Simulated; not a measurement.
# H2S (triplet): wave-function methods side by side at distance H1–H2 along a hydrogen transfer = 0.916 Å, 6-31G, part 2 of 2

Gaussian basis; 6-31G, core rule «outside noble gas», up to 5 orbitals frozen. The steps go on from the part before.

## (11) CCSDTQ on UHF

in.yaml

```yaml
crystal:
  periodic: [false, false, false]
  atoms:
    - {symbol: H, position_ang: [0.000000, 0.000000, -1.213000]}
    - {symbol: H, position_ang: [0.000000, 0.000000, -0.297000]}
    - {symbol: S, position_ang: [0.000000, 0.000000, 1.510000]}
basis:
  gaussian: {orbitals: 6-31G}
magnetization: {spin_polarized: true, initial_magnetization: 2}
correlation: {method: ccsdtq, electrons: outside_noble_gas}
```

Run with:

```console
> dft run in.yaml --threads 1 --pin off --events-out ev --progress --plain --max-ram 2393MiB
```

What it wrote:

```text
Functional definition: HF
  name "HF"
  cite "Fock, Z. Phys. 61, 126 (1930) doi:10.1007/BF01340294"
  parent pbe
  exchange = exact_x
  correlation = 0
323 factors; integrals over basis functions are off by at most 9.6e-8 eV
mean field evaluation 1: about -10844.8360 eV, gradient 5.6e0 eV
mean field evaluation 2: about -10844.8371 eV, gradient 5.6e0 eV
mean field evaluation 4: about -10845.3399 eV, gradient 7.8e-1 eV
mean field evaluation 8: about -10845.3523 eV, gradient 1.2e-6 eV
mean field evaluation 16: about -10845.3513 eV, gradient 7.1e-2 eV
mean field evaluation 32: about -10844.8770 eV, gradient 3.6e-1 eV
mean field evaluation 64: about -10844.7435 eV, gradient 2.5e0 eV
mean field evaluation 96: about -10845.3334 eV, gradient 9.6e-1 eV
mean field -10845.35228643 eV, -398.5593452825 hartree, gradient 1.9e-6 eV, S^2 2.029682; 8 other end points of the search recorded, 0 dependent functions left out
determinant -10845.35228643 eV, -398.5593452825 hartree, with singles and doubles -10846.82230577 eV, -398.6133674969 hartree
determinant -10844.84856904 eV, -398.5408340098 hartree, with singles and doubles -10846.22480254 eV, -398.5914096582 hartree
5 core orbitals not correlated: weight in the atoms' cores, before any rotation towards them, 1.000 or more for the frozen orbitals, at most 0.000 for the correlated occupied ones
reference -10845.35228643 eV, -398.5593452825 hartree; 5, 3 occupied and 7, 9 virtual orbitals, 323 factors
second order -1.04669885 eV of doubles, -0.00000000 eV of singles
cycle   1  -1.30544887 eV  change   -2.6e-1 eV  update   4.5e-2
cycle   2  -1.46179447 eV  change   -1.6e-1 eV  update   2.2e-2
cycle   3  -1.48020299 eV  change   -1.8e-2 eV  update   8.0e-3
cycle   4  -1.48364092 eV  change   -3.4e-3 eV  update   2.5e-3
cycle   5  -1.48402085 eV  change   -3.8e-4 eV  update   1.0e-3
cycle   6  -1.48381994 eV  change    2.0e-4 eV  update   5.5e-4
cycle   7  -1.48401237 eV  change   -1.9e-4 eV  update   2.1e-4
cycle   8  -1.48405294 eV  change   -4.1e-5 eV  update   5.6e-5
cycle   9  -1.48403287 eV  change    2.0e-5 eV  update   1.9e-5
cycle  10  -1.48403417 eV  change   -1.3e-6 eV  update   8.4e-6
cycle  11  -1.48403338 eV  change    7.9e-7 eV  update   4.0e-6
cycle  12  -1.48403379 eV  change   -4.1e-7 eV  update   1.6e-6
cycle  13  -1.48403376 eV  change    3.4e-8 eV  update   7.4e-7
Total energy: -10846.83632019 eV, -398.6138825172 hartree
```

It took 9 s on 1 thread of Arm Neoverse V2, shared host.

From the report: ⟨S²⟩ of the determinant 2.030 (pure triplet: 2.00); correlation -1.4840 eV; T1 0.012; largest double amplitude 0.08.

## (12) CASSCF and MRCISD+Q, 4 electrons in 4 orbitals

Changes to in.yaml since step 11:

```diff
@@ -8,3 +8,3 @@
   gaussian: {orbitals: 6-31G}
-magnetization: {spin_polarized: true, initial_magnetization: 2}
-correlation: {method: ccsdtq, electrons: outside_noble_gas}
+magnetization: {spin_polarized: false, initial_magnetization: 2}
+correlation: {method: fic_mrcisd_q, electrons: outside_noble_gas, active_space: {window: {electrons: 4, orbitals: 4}}}
```

Launched as before.

What it wrote:

```text
Functional definition: HF
  name "HF"
  cite "Fock, Z. Phys. 61, 126 (1930) doi:10.1007/BF01340294"
  parent pbe
  exchange = exact_x
  correlation = 0
204 factors; integrals over basis functions are off by at most 7.4e-4 eV
mean field evaluation 1: about -10844.6878 eV, gradient 6.2e0 eV
mean field evaluation 2: about -10844.6884 eV, gradient 6.2e0 eV
mean field evaluation 4: about -10845.2064 eV, gradient 8.9e-1 eV
mean field evaluation 8: about -10845.2312 eV, gradient 3.7e-5 eV
mean field evaluation 16: about -10845.2312 eV, gradient 2.7e-4 eV
mean field evaluation 32: about -10845.2312 eV, gradient 4.3e-2 eV
mean field -10845.23118821 eV, -398.5548950049 hartree, gradient 3.3e-6 eV, S^2 2.000000; 9 other end points of the search recorded, 0 dependent functions left out
reference -10845.23118821 eV, -398.5548950049 hartree; 10, 8 occupied and 7, 9 virtual orbitals, 204 factors
state -10845.93610745 eV, -398.5808003092 hartree
contracted CI cycle   1: correlation 0.00000000 eV, 0.0000000000 hartree, residual 6.38e0 eV
contracted CI cycle   2: correlation -0.84134095 eV, -0.0309187097 hartree, residual 1.11e0 eV
contracted CI cycle   3: correlation -0.86931863 eV, -0.0319468704 hartree, residual 2.45e-1 eV
contracted CI cycle   4: correlation -0.87045052 eV, -0.0319884668 hartree, residual 7.03e-2 eV
contracted CI cycle   5: correlation -0.87054782 eV, -0.0319920423 hartree, residual 2.38e-2 eV
contracted CI cycle   6: correlation -0.87055895 eV, -0.0319924515 hartree, residual 8.84e-3 eV
contracted CI cycle   7: correlation -0.87056093 eV, -0.0319925239 hartree, residual 3.86e-3 eV
contracted CI cycle   8: correlation -0.87056124 eV, -0.0319925355 hartree, residual 1.34e-3 eV
state -10845.93610745 eV, -398.5808003092 hartree; corrected -10846.82441354 eV, -398.6134449561 hartree
Total energy: -10846.82441354 eV, -398.6134449561 hartree
```

Run time: 0.48 s. Hardware: 1 thread of Arm Neoverse V2, shared host.

From the report: 18 determinants; active occupations 1.96, 1.00, 1.00, 0.04.

## (13) CASSCF and NEVPT2, 4 electrons in 4 orbitals

Changes to in.yaml since step 12:

```diff
@@ -9,2 +9,2 @@
 magnetization: {spin_polarized: false, initial_magnetization: 2}
-correlation: {method: fic_mrcisd_q, electrons: outside_noble_gas, active_space: {window: {electrons: 4, orbitals: 4}}}
+correlation: {method: sc_nevpt2, electrons: outside_noble_gas, active_space: {window: {electrons: 4, orbitals: 4}}}
```

Launched as before.

What it wrote:

```text
Functional definition: HF
  name "HF"
  cite "Fock, Z. Phys. 61, 126 (1930) doi:10.1007/BF01340294"
  parent pbe
  exchange = exact_x
  correlation = 0
204 factors; integrals over basis functions are off by at most 7.4e-4 eV
mean field evaluation 1: about -10844.6878 eV, gradient 6.2e0 eV
mean field evaluation 2: about -10844.6884 eV, gradient 6.2e0 eV
mean field evaluation 4: about -10845.2064 eV, gradient 8.9e-1 eV
mean field evaluation 8: about -10845.2312 eV, gradient 3.7e-5 eV
mean field evaluation 16: about -10845.2312 eV, gradient 2.7e-4 eV
mean field evaluation 32: about -10845.2312 eV, gradient 4.3e-2 eV
mean field -10845.23118821 eV, -398.5548950049 hartree, gradient 3.3e-6 eV, S^2 2.000000; 9 other end points of the search recorded, 0 dependent functions left out
reference -10845.23118821 eV, -398.5548950049 hartree; 10, 8 occupied and 7, 9 virtual orbitals, 204 factors
state -10845.93610745 eV, -398.5808003092 hartree
state -10845.93610745 eV, -398.5808003092 hartree; corrected -10846.60881411 eV, -398.6055218229 hartree
Total energy: -10846.60881411 eV, -398.6055218229 hartree
```

Wall time 0.27 s (1 thread of Arm Neoverse V2, shared host).

From the report: 18 determinants; active occupations 1.96, 1.00, 1.00, 0.04.

## (14) CASSCF and MRCISD+Q, 8 electrons in 6 orbitals

Changes to in.yaml since step 13:

```diff
@@ -9,2 +9,2 @@
 magnetization: {spin_polarized: false, initial_magnetization: 2}
-correlation: {method: sc_nevpt2, electrons: outside_noble_gas, active_space: {window: {electrons: 4, orbitals: 4}}}
+correlation: {method: fic_mrcisd_q, electrons: outside_noble_gas, active_space: {window: {electrons: 8, orbitals: 6}, shells: [{species: H, l: s, shell: 1}, {species: S, l: s, shell: 3}, {species: S, l: p, shell: 3}]}}
```

Same command.

What it wrote:

```text
Functional definition: HF
  name "HF"
  cite "Fock, Z. Phys. 61, 126 (1930) doi:10.1007/BF01340294"
  parent pbe
  exchange = exact_x
  correlation = 0
323 factors; integrals over basis functions are off by at most 9.6e-8 eV
mean field evaluation 1: about -10844.6879 eV, gradient 6.2e0 eV
mean field evaluation 2: about -10844.6885 eV, gradient 6.2e0 eV
mean field evaluation 4: about -10845.2065 eV, gradient 8.9e-1 eV
mean field evaluation 8: about -10845.2313 eV, gradient 3.7e-5 eV
mean field evaluation 16: about -10845.2313 eV, gradient 2.6e-4 eV
mean field evaluation 32: about -10845.2312 eV, gradient 4.3e-2 eV
mean field -10845.23125809 eV, -398.5548975731 hartree, gradient 3.2e-6 eV, S^2 2.000000; 9 other end points of the search recorded, 0 dependent functions left out
reference -10845.23125809 eV, -398.5548975731 hartree; 10, 8 occupied and 7, 9 virtual orbitals, 323 factors
state -10845.97083125 eV, -398.5820763852 hartree
contracted CI cycle   1: correlation 0.00000000 eV, 0.0000000000 hartree, residual 6.31e0 eV
contracted CI cycle   2: correlation -0.80393855 eV, -0.0295441967 hartree, residual 1.23e0 eV
contracted CI cycle   3: correlation -0.83685639 eV, -0.0307539051 hartree, residual 2.52e-1 eV
contracted CI cycle   4: correlation -0.83833658 eV, -0.0308083011 hartree, residual 6.30e-2 eV
contracted CI cycle   5: correlation -0.83842550 eV, -0.0308115689 hartree, residual 1.48e-2 eV
contracted CI cycle   6: correlation -0.83842937 eV, -0.0308117112 hartree, residual 3.36e-3 eV
contracted CI cycle   7: correlation -0.83842958 eV, -0.0308117188 hartree, residual 7.87e-4 eV
state -10845.97083125 eV, -398.5820763852 hartree; corrected -10846.82539042 eV, -398.6134808555 hartree
Total energy: -10846.82539042 eV, -398.6134808555 hartree
Checks for a lower state left out: starts, orbital_swaps
```

Run time: 0.45 s. Hardware: 1 thread of Arm Neoverse V2, shared host.

From the report: 56 determinants; active occupations 2.00, 2.00, 1.96, 1.00, 1.00, 0.04.

## (15) CASSCF and NEVPT4(SD), 8 electrons in 6 orbitals

in.yaml

```yaml
crystal:
  periodic: [false, false, false]
  atoms:
    - {symbol: H, position_ang: [0.000000, 0.000000, -1.213000]}
    - {symbol: H, position_ang: [0.000000, 0.000000, -0.297000]}
    - {symbol: S, position_ang: [0.000000, 0.000000, 1.510000]}
basis:
  gaussian: {orbitals: 6-31G}
magnetization: {spin_polarized: false, initial_magnetization: 2}
correlation: {method: fic_nevpt4_sd, electrons: outside_noble_gas, active_space: {window: {electrons: 8, orbitals: 6}, shells: [{species: H, l: s, shell: 1}, {species: S, l: s, shell: 3}, {species: S, l: p, shell: 3}]}}
```

Launched as before.

What it wrote:

```text
Functional definition: HF
  name "HF"
  cite "Fock, Z. Phys. 61, 126 (1930) doi:10.1007/BF01340294"
  parent pbe
  exchange = exact_x
  correlation = 0
323 factors; integrals over basis functions are off by at most 9.6e-8 eV
mean field evaluation 1: about -10844.6879 eV, gradient 6.2e0 eV
mean field evaluation 2: about -10844.6885 eV, gradient 6.2e0 eV
mean field evaluation 4: about -10845.2065 eV, gradient 8.9e-1 eV
mean field evaluation 8: about -10845.2313 eV, gradient 3.7e-5 eV
mean field evaluation 16: about -10845.2313 eV, gradient 2.6e-4 eV
mean field evaluation 32: about -10845.2312 eV, gradient 4.3e-2 eV
mean field -10845.23125809 eV, -398.5548975731 hartree, gradient 3.2e-6 eV, S^2 2.000000; 9 other end points of the search recorded, 0 dependent functions left out
reference -10845.23125809 eV, -398.5548975731 hartree; 10, 8 occupied and 7, 9 virtual orbitals, 323 factors
state -10845.97083125 eV, -398.5820763852 hartree
state -10845.97083125 eV, -398.5820763852 hartree; corrected -10846.78821008 eV, -398.6121145033 hartree
Total energy: -10846.78821008 eV, -398.6121145033 hartree
Checks for a lower state left out: starts, orbital_swaps
```

Run time: 0.45 s. Hardware: 1 thread of Arm Neoverse V2, shared host.

From the report: 56 determinants; active occupations 2.00, 2.00, 1.96, 1.00, 1.00, 0.04.

## (16) CASSCF and NEVPT2, 8 electrons in 6 orbitals

in.yaml

```yaml
crystal:
  periodic: [false, false, false]
  atoms:
    - {symbol: H, position_ang: [0.000000, 0.000000, -1.213000]}
    - {symbol: H, position_ang: [0.000000, 0.000000, -0.297000]}
    - {symbol: S, position_ang: [0.000000, 0.000000, 1.510000]}
basis:
  gaussian: {orbitals: 6-31G}
magnetization: {spin_polarized: false, initial_magnetization: 2}
correlation: {method: sc_nevpt2, electrons: outside_noble_gas, active_space: {window: {electrons: 8, orbitals: 6}, shells: [{species: H, l: s, shell: 1}, {species: S, l: s, shell: 3}, {species: S, l: p, shell: 3}]}}
```

Launched as before.

What it wrote:

```text
Functional definition: HF
  name "HF"
  cite "Fock, Z. Phys. 61, 126 (1930) doi:10.1007/BF01340294"
  parent pbe
  exchange = exact_x
  correlation = 0
323 factors; integrals over basis functions are off by at most 9.6e-8 eV
mean field evaluation 1: about -10844.6879 eV, gradient 6.2e0 eV
mean field evaluation 2: about -10844.6885 eV, gradient 6.2e0 eV
mean field evaluation 4: about -10845.2065 eV, gradient 8.9e-1 eV
mean field evaluation 8: about -10845.2313 eV, gradient 3.7e-5 eV
mean field evaluation 16: about -10845.2313 eV, gradient 2.6e-4 eV
mean field evaluation 32: about -10845.2312 eV, gradient 4.3e-2 eV
mean field -10845.23125809 eV, -398.5548975731 hartree, gradient 3.2e-6 eV, S^2 2.000000; 9 other end points of the search recorded, 0 dependent functions left out
reference -10845.23125809 eV, -398.5548975731 hartree; 10, 8 occupied and 7, 9 virtual orbitals, 323 factors
state -10845.97083125 eV, -398.5820763852 hartree
state -10845.97083125 eV, -398.5820763852 hartree; corrected -10846.55464428 eV, -398.6035311184 hartree
Total energy: -10846.55464428 eV, -398.6035311184 hartree
Checks for a lower state left out: starts, orbital_swaps
```

Wall time 0.18 s (1 thread of Arm Neoverse V2, shared host).

From the report: 56 determinants; active occupations 2.00, 2.00, 1.96, 1.00, 1.00, 0.04.

## (17) Full CI

in.yaml

```yaml
crystal:
  periodic: [false, false, false]
  atoms:
    - {symbol: H, position_ang: [0.000000, 0.000000, -1.213000]}
    - {symbol: H, position_ang: [0.000000, 0.000000, -0.297000]}
    - {symbol: S, position_ang: [0.000000, 0.000000, 1.510000]}
basis:
  gaussian: {orbitals: 6-31G}
magnetization: {spin_polarized: false, initial_magnetization: 2}
correlation: {method: fci, electrons: outside_noble_gas}
```

Same command.

What it wrote:

```text
Functional definition: HF
  name "HF"
  cite "Fock, Z. Phys. 61, 126 (1930) doi:10.1007/BF01340294"
  parent pbe
  exchange = exact_x
  correlation = 0
323 factors; integrals over basis functions are off by at most 9.6e-8 eV
mean field evaluation 1: about -10844.6879 eV, gradient 6.2e0 eV
mean field evaluation 2: about -10844.6885 eV, gradient 6.2e0 eV
mean field evaluation 4: about -10845.2065 eV, gradient 8.9e-1 eV
mean field evaluation 8: about -10845.2313 eV, gradient 3.7e-5 eV
mean field evaluation 16: about -10845.2313 eV, gradient 2.6e-4 eV
mean field evaluation 32: about -10845.2312 eV, gradient 4.3e-2 eV
mean field -10845.23125809 eV, -398.5548975731 hartree, gradient 3.2e-6 eV, S^2 2.000000; 9 other end points of the search recorded, 0 dependent functions left out
mean field evaluation 64: about -10845.3523 eV, gradient 7.0e-3 eV
determinant -10845.23125809 eV, -398.5548975731 hartree, with singles and doubles -10846.82143342 eV, -398.6133354386 hartree
determinant -10844.81505233 eV, -398.5396022933 hartree, with singles and doubles -10846.22481408 eV, -398.5914100824 hartree
5 core orbitals not correlated: weight in the atoms' cores, before any rotation towards them, 1.000 or more for the frozen orbitals, at most 0.000 for the correlated occupied ones
reference -10845.23125809 eV, -398.5548975731 hartree; 5, 3 occupied and 7, 9 virtual orbitals, 323 factors
state -10846.83626182 eV, -398.6138803721 hartree
Total energy: -10846.83626182 eV, -398.6138803721 hartree
```

Run time: 0.75 s. Hardware: 1 thread of Arm Neoverse V2, shared host.

From the report: 61,184 determinants, symmetry B2.

## (18) How many determinants matter

Natural occupations of the FCI state about the gap (report; correlated orbitals 1 to 10): 1.989, 1.987, 1.956, 0.999, 0.997, 0.040, 0.012, 0.007, 0.005, 0.004. The count of effectively unpaired electrons, Σ n²(2 − n)², is 2.02; a single determinant of this spin has 2.

## (19) The ladder

The yardstick is full CI for this spin, exact in this basis with these frozen cores. Rows without a time come out of other runs: HF, MP2 and CCSD of CCSD(T), CCSDT of CCSDT(Q), CASSCF and MRCISD of the multireference runs.

Differences are taken before rounding.

```tsv
method	energy from the lowest RHF (kJ/mol)	from FCI (kJ/mol)	time
RHF	0.0	+154.9	
UHF	-11.7	+143.2	
RMP2	-109.9	+45.0	
UMP2	-112.7	+42.2	
CISD	-150.0	+4.8	0.39 s
RCCSD	-153.4	+1.4	
UCCSD	-153.5	+1.3	
RCCSD(T)	-154.5	+0.3	0.33 s
UCCSD(T)	-154.5	+0.3	0.33 s
BCCD(T)	-154.5	+0.4	0.42 s
RCCSDT	-154.8	0.0	
UCCSDT	-154.9	0.0	
CISDTQ	-154.8	+0.1	0.66 s
RCCSDT(Q)	-154.9	0.0	1.9 s
UCCSDT(Q)	-154.9	0.0	1.7 s
RCCSDTQ	-154.9	0.0	9 s
UCCSDTQ	-154.9	0.0	9 s
CASSCF pair	-68.0	+86.9	
NEVPT2 pair	-132.9	+21.9	0.27 s
MRCISD pair	-152.0	+2.9	
MRCISD+Q pair	-153.7	+1.1	0.48 s
CASSCF valence	-71.4	+83.5	
NEVPT2 valence	-127.7	+27.2	0.18 s
NEVPT4(SD) valence	-150.2	+4.6	0.45 s
MRCISD valence	-152.3	+2.6	
MRCISD+Q valence	-153.8	+1.0	0.45 s
FCI	-154.9	0	0.75 s
```

Among the levels timed on like hardware and quicker than the yardstick, those that no quicker one beats, quickest first: NEVPT2 valence (0.18 s, +27.2 kJ/mol); NEVPT2 pair (0.27 s, +21.9 kJ/mol); UCCSD(T) (0.33 s, +0.3 kJ/mol); CISDTQ (0.66 s, +0.1 kJ/mol). Runs this short are mostly start-up, so their order is noise.

## (20) Results

What follows sums up all 2 parts.

| quantity | value |
| --- | --- |
| FCI below the RHF energy | -1.6051 eV |
| RMP2 from FCI | +45.0 kJ/mol |
| UMP2 from FCI | +42.2 kJ/mol |
| RCCSD from FCI | +1.4 kJ/mol |
| RCCSD(T) from FCI | +0.3 kJ/mol |
| UCCSD(T) from FCI | +0.3 kJ/mol |
| RCCSDT(Q) from FCI | 0.0 kJ/mol |
| UCCSDT(Q) from FCI | 0.0 kJ/mol |
| NEVPT2 pair from FCI | +21.9 kJ/mol |
| MRCISD+Q pair from FCI | +1.1 kJ/mol |
| NEVPT2 valence from FCI | +27.2 kJ/mol |
| levels within 1 kcal/mol (43 meV) | RCCSD, UCCSD, RCCSD(T), UCCSD(T), BCCD(T), RCCSDT, UCCSDT, CISDTQ, RCCSDT(Q), UCCSDT(Q), RCCSDTQ, UCCSDTQ, MRCISD pair, MRCISD+Q pair, MRCISD valence, MRCISD+Q valence |
| T1 diagnostic | 0.024 |
| effectively unpaired electrons | 2.02 |

**Reading.** RCCSD(T) misses by +0.3 kJ/mol, 0.2 % of the correlation energy. One determinant dominates. Of the multireference levels listed MRCISD+Q valence comes nearest in total energy (+1.0 kJ/mol), which doesn't show that its space is the better one. These misses are within one basis, not against nature; the frozen cores of restricted and unrestricted runs differ, which can shift their rows.
